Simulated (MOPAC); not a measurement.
# PM7-HH run of CHNS (isothiocyanic acid)

Aim: a structure relaxation of CHNS (isothiocyanic acid). 

The calculation is run with MOPAC 23.2.5.

10 further runs of the same task are left out: 10 set aside as unsound or not needed.

## (1) Starting point

CHNS: 4 atoms, total charge 0, spin state singlet. As SMILES, `N=C=S`. All atoms were displaced at random from a relaxed shape. The run starts from this shape.

Bond lengths: N1–C2 1.212 Å, C2–S3 1.545 Å, N1–H4 0.986 Å. Angles: N1–C2–S3 171.1°, C2–N1–H4 138.1°.

## (2) A geometry optimisation at PM7-HH

File job.mop:

```
PM7-HH CYCLES=300 PRECISE DISP GNORM=0.05 BONDS AUX(PRECISION=9) THREADS=1
optimise of CHNS
N=C=S
N     -0.284529     0.599006    -0.473231
C      0.278272    -0.242002     0.193290
S      1.198834    -1.211775     0.966550
H     -1.208097     0.847384    -0.714055
```

The run is started by

```bash
$ mopac job.mop
```

**Question.** What will come out? Wanted: total energy at the end; dipole moment; HOMO energy; LUMO energy; HOMO–LUMO gap; dispersion energy; heat of formation.

Answer, from the run:

Level: PM7-HH.

| quantity | value |
| --- | --- |
| total energy at the end | -18.32560 Eh |
| dipole moment | 3.83 D |
| HOMO energy | -9.19 eV |
| LUMO energy | -0.43 eV |
| HOMO–LUMO gap | 8.76 eV |
| dispersion energy | -0.27 kJ/mol |
| heat of formation | 32.0 kcal/mol |

**Reading.** At the final geometry: Bond lengths: N1–C2 1.183 Å, C2–S3 1.572 Å, N1–H4 0.960 Å. Angles: N1–C2–S3 179.9°, C2–N1–H4 179.8°. The optimisation took 18 steps and changed the energy by -0.068 eV. The measured heat of formation at 298 K is 30.5 kcal/mol (CRC Handbook of Chemistry and Physics); the method is off by +1.5 kcal/mol.

**Sources of the measured values.**

CRC Handbook of Chemistry and Physics quotes, for the gas at 298.15 K: heat of formation 30.5 kcal/mol.

Time and hardware: the MOPAC run behind this (4 atoms in its input) needed 0.08 s of wall time on one thread of Arm Neoverse N1. The host was shared, so the time is rough.
